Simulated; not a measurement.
# AlSi (doublet): correlated methods under varied settings at distance Si1–Al2 = 2.398 Å

What do other methods and options give for AlSi (doublet) at this geometry, and how long do they take?

Computed with an electronic-structure code, Gaussian basis. Level: the settings change from run to run.

30 further runs of the same task are left out: 6 for a known fault of the program, 17 that didn't finish, 7 set aside as unsound or not needed.

## (1) The geometry

The geometry derives from a PBE0/def2-TZVP stationary point (not a proven minimum). One bond is set to the value named and the two fragments are kept rigid.

2 atoms, charge 0, spin multiplicity 2.

Atoms are counted from 1 here; the program's logs count them from 0.

Bond lengths: Si1–Al2 2.398 Å.

## (2) CCSDTQ on ROHF/STO-3G

File in.yaml:

```yaml
crystal:
  periodic: [false, false, false]
  atoms:
    - {symbol: Si, position_ang: [0.000000, 0.000000, 0.000000]}
    - {symbol: Al, position_ang: [0.000000, 0.000000, 2.397686]}
basis:
  gaussian: {orbitals: STO-3G}
magnetization: {spin_polarized: false, initial_magnetization: 1}
correlation: {method: ccsdtq, electrons: valence}
output: {forces: true}
```

Command:

```console
$ dft run in.yaml --threads 1 --pin off --events-out ev --progress --plain --max-ram 2393MiB
```

The log of the run, shortened:

```text
Functional definition: HF
  name "HF"
  cite "Fock, Z. Phys. 61, 126 (1930) doi:10.1007/BF01340294"
  parent pbe
[...]
288 factors; integrals over basis functions are off by at most 2.6e-8 eV
[...]
mean field -14269.76704047 eV, -524.4042663417 hartree, gradient 2.8e-6 eV, S^2 0.750000; 14 other end points of the search recorded, 0 dependent functions left out
[...]
determinant -14269.76704047 eV, -524.4042663417 hartree, with singles and doubles -14271.38427788 eV, -524.4636987204 hartree
determinant -14268.42618852 eV, -524.3549909413 hartree, with singles and doubles -14270.56868601 eV, -524.4337262720 hartree
determinant -14267.18158750 eV, -524.3092526977 hartree, with singles and doubles -14270.15811925 eV, -524.4186382218 hartree
determinant -14259.97142200 eV, -524.0442840028 hartree, with singles and doubles -14264.73608645 eV, -524.2193821915 hartree
unrestricted determinant -14270.16319315 eV, -524.4188246844 hartree, S^2 1.6145
10 core orbitals not correlated: weight in the atoms' cores, before any rotation towards them, 1.000 or more for the frozen orbitals, at most 0.000 for the correlated occupied ones
reference -14269.76704047 eV, -524.4042663417 hartree; 4, 3 occupied and 4, 5 virtual orbitals, 288 factors
second order -0.96158545 eV of doubles, -0.00729096 eV of singles
cycle   1  -1.32640164 eV  change   -3.6e-1 eV  update   7.4e-2
[...]
cycle  28  -1.65087222 eV  change   -1.6e-7 eV  update   7.5e-7
[...]
Total energy: -14271.41791269 eV, -524.4649347769 hartree
Atom 0 at     0.000000     0.000000     0.000000 Å, force    -0.000000    -0.000000    -0.363490 eV/Å
Atom 1 at     0.000000     0.000000     2.397686 Å, force     0.000000    -0.000000     0.363490 eV/Å
Dipole moment:    -0.000000     0.000000     0.324969 e Å
```

It took 62 s on 1 thread of Arm Neoverse N1, shared host.

From the report: correlation -1.6509 eV; T1 0.017; largest double amplitude 0.17.

## (3) CCSD on UHF/aug-cc-pVDZ

File in.yaml:

```yaml
crystal:
  periodic: [false, false, false]
  atoms:
    - {symbol: Si, position_ang: [0.000000, 0.000000, 0.000000]}
    - {symbol: Al, position_ang: [0.000000, 0.000000, 2.397686]}
basis:
  gaussian: {orbitals: aug-cc-pVDZ}
magnetization: {spin_polarized: true, initial_magnetization: 1}
correlation: {method: ccsd, electrons: outside_noble_gas}
```

Same command.

The log of the run, shortened:

```text
Functional definition: HF
  name "HF"
  cite "Fock, Z. Phys. 61, 126 (1930) doi:10.1007/BF01340294"
  parent pbe
[...]
553 factors; integrals over basis functions are off by at most 5.5e-4 eV
[...]
mean field -14443.13414302 eV, -530.7753898482 hartree, gradient 1.2e-6 eV, S^2 1.853302; 24 other end points of the search recorded, 0 dependent functions left out
determinant -14443.13414302 eV, -530.7753898482 hartree, with singles and doubles -14446.50840439 eV, -530.8993916661 hartree
determinant -14442.91093223 eV, -530.7671870028 hartree, with singles and doubles -14446.44652432 eV, -530.8971176155 hartree
determinant -14442.12487019 eV, -530.7382997557 hartree, with singles and doubles -14445.89239606 eV, -530.8767537777 hartree
determinant -14442.04023257 eV, -530.7351893806 hartree, with singles and doubles -14445.69234653 eV, -530.8694020930 hartree
[...]
determinant -14439.71246046 eV, -530.6496453333 hartree, with singles and doubles -14443.50817568 eV, -530.7891352946 hartree
determinant -14443.13414302 eV, -530.7753898482 hartree, with singles and doubles -14446.51206084 eV, -530.8995260383 hartree
determinant -14442.91093223 eV, -530.7671870028 hartree, with singles and doubles -14446.45064319 eV, -530.8972689813 hartree
10 core orbitals not correlated: weight in the atoms' cores, before any rotation towards them, 1.000 or more for the frozen orbitals, at most 0.000 for the correlated occupied ones
reference -14443.13414302 eV, -530.7753898482 hartree; 4, 3 occupied and 40, 41 virtual orbitals, 553 factors
second order -2.48019104 eV of doubles, -0.00000000 eV of singles
cycle   1  -3.37791809 eV  change   -2.7e-7 eV  update   2.2e-6
WARN: the results are in doubt because among natural orbitals full CI differs from the method by +0.354 eV
Total energy: -14446.51206111 eV, -530.8995260483 hartree
In doubt: among natural orbitals full CI differs from the method by +0.354 eV
```

It took 33 s on 1 thread of Arm Neoverse N1, shared host.

From the report: ⟨S²⟩ of the determinant 1.853 (pure doublet: 0.75); correlation -3.3779 eV; T1 0.031; largest double amplitude 0.07. The determinant is far from a pure spin state, so its energy mixes those of several spin states (harmless only where they are near-degenerate, as at dissociation). The program marks this result as in doubt; its last lines say why.

## (4) NEVPT2(7,7)/cc-pVDZ

File in.yaml:

```yaml
crystal:
  periodic: [false, false, false]
  atoms:
    - {symbol: Si, position_ang: [0.000000, 0.000000, 0.000000]}
    - {symbol: Al, position_ang: [0.000000, 0.000000, 2.397686]}
basis:
  gaussian: {orbitals: cc-pVDZ}
magnetization: {spin_polarized: false, initial_magnetization: 1}
correlation: {method: sc_nevpt2, electrons: outside_noble_gas, active_space: {window: {electrons: 7, orbitals: 7}, states: [{multiplicity: 2, weights: [1, 1, 1]}, {multiplicity: 4, weights: [1]}]}}
```

Launched as before.

The log of the run, shortened:

```text
Functional definition: HF
  name "HF"
  cite "Fock, Z. Phys. 61, 126 (1930) doi:10.1007/BF01340294"
  parent pbe
[...]
659 factors; integrals over basis functions are off by at most 1.1e-7 eV
[...]
mean field -14441.94721409 eV, -530.7317710145 hartree, gradient 8.1e-7 eV, S^2 0.750000; 16 other end points of the search recorded, 0 dependent functions left out
reference -14441.94721409 eV, -530.7317710145 hartree; 14, 13 occupied and 22, 23 virtual orbitals, 659 factors
state -14443.30433826 eV, -530.7816444079 hartree
state -14443.30433826 eV, -530.7816444078 hartree
state -14443.03896113 eV, -530.7718919779 hartree
state -14443.30433826 eV, -530.7816444079 hartree; corrected -14445.39827613 eV, -530.8585952052 hartree
state -14443.30433826 eV, -530.7816444078 hartree; corrected -14445.39827613 eV, -530.8585952051 hartree
state -14443.03896113 eV, -530.7718919779 hartree; corrected -14445.31069310 eV, -530.8553765882 hartree
state -14444.13103892 eV, -530.8120250966 hartree
state -14444.13103892 eV, -530.8120250966 hartree; corrected -14446.25470764 eV, -530.8900684828 hartree
Total energy: -14445.59048825 eV, -530.8656588703 hartree
```

It took 7.5 s on 1 thread of Arm Neoverse N1, shared host.

From the report: 304 determinants; active occupations (of the averaged states) 1.99, 1.88, 1.16, 1.16, 0.65, 0.08, 0.08.

## (5) CCSDT(Q) on UHF/def2-SVP

File in.yaml:

```yaml
crystal:
  periodic: [false, false, false]
  atoms:
    - {symbol: Si, position_ang: [0.000000, 0.000000, 0.000000]}
    - {symbol: Al, position_ang: [0.000000, 0.000000, 2.397686]}
basis:
  gaussian: {orbitals: def2-SVP}
magnetization: {spin_polarized: true, initial_magnetization: 1}
correlation: {method: ccsdt_q, electrons: valence}
```

Launched as before.

The log of the run, shortened:

```text
Functional definition: HF
  name "HF"
  cite "Fock, Z. Phys. 61, 126 (1930) doi:10.1007/BF01340294"
  parent pbe
[...]
511 factors; integrals over basis functions are off by at most 1.6e-7 eV
[...]
mean field -14438.17584078 eV, -530.5931756015 hartree, gradient 3.9e-9 eV, S^2 1.851003; 29 other end points of the search recorded, 0 dependent functions left out
determinant -14438.17584078 eV, -530.5931756015 hartree, with singles and doubles -14441.36348350 eV, -530.7103193110 hartree
determinant -14437.93030874 eV, -530.5841524654 hartree, with singles and doubles -14441.30486583 eV, -530.7081651512 hartree
determinant -14437.18218988 eV, -530.5566596045 hartree, with singles and doubles -14440.74540443 eV, -530.6876053239 hartree
determinant -14437.17093205 eV, -530.5562458868 hartree, with singles and doubles -14440.55524580 eV, -530.6806171231 hartree
[...]
determinant -14438.17584078 eV, -530.5931756015 hartree, with singles and doubles -14441.37166087 eV, -530.7106198237 hartree
determinant -14437.93030874 eV, -530.5841524654 hartree, with singles and doubles -14441.31819517 eV, -530.7086549956 hartree
10 core orbitals not correlated: weight in the atoms' cores, before any rotation towards them, 1.000 or more for the frozen orbitals, at most 0.000 for the correlated occupied ones
reference -14438.17584078 eV, -530.5931756015 hartree; 4, 3 occupied and 22, 23 virtual orbitals, 511 factors
second order -2.32014771 eV of doubles, -0.00000000 eV of singles
cycle   1  -2.83868969 eV  change   -5.2e-1 eV  update   9.2e-2
[...]
cycle  25  -3.67646004 eV  change   -3.1e-7 eV  update   8.2e-7
perturbative correction -0.16169108 eV, -0.0059420376 hartree
WARN: the results are in doubt because among natural orbitals full CI differs from the method by +0.909 eV
Total energy: -14442.01399190 eV, -530.7342250538 hartree
In doubt: among natural orbitals full CI differs from the method by +0.909 eV
```

Run time: 28 s. Hardware: 1 thread of Arm Neoverse N1, shared host.

From the report: ⟨S²⟩ of the determinant 1.851 (pure doublet: 0.75); correlation -3.8382 eV; T1 0.034; largest double amplitude 0.54. The determinant is far from a pure spin state, so its energy mixes those of several spin states (harmless only where they are near-degenerate, as at dissociation). Mind the lines of doubt at the end of the log.

## (6) The runs in one table

 † marks a result that the program doubts.

```csv
level,correlated,functions,energy (eV),time
CCSDTQ on ROHF/STO-3G,valence,18,-14271.4179,62 s
CCSD on UHF/aug-cc-pVDZ †,outside noble gas,54,-14446.5121,33 s
"NEVPT2(7,7)/cc-pVDZ (mean of several states)",outside noble gas,36,-14445.5905,7.5 s
CCSDT(Q) on UHF/def2-SVP †,valence,36,-14442.0140,28 s
```

## (7) Results

| quantity | value |
| --- | --- |
| runs | 4 |
| quickest | NEVPT2(7,7)/cc-pVDZ (mean of several states), 7.5 s |
| slowest | CCSDTQ on ROHF/STO-3G, 62 s |

What this shows: Total energies in different bases, with other cores or another treatment of relativity can't be set against each other. CCSDTQ on ROHF/STO-3G took 8 times as long as NEVPT2(7,7)/cc-pVDZ (mean of several states); the jobs differ in more than the method.
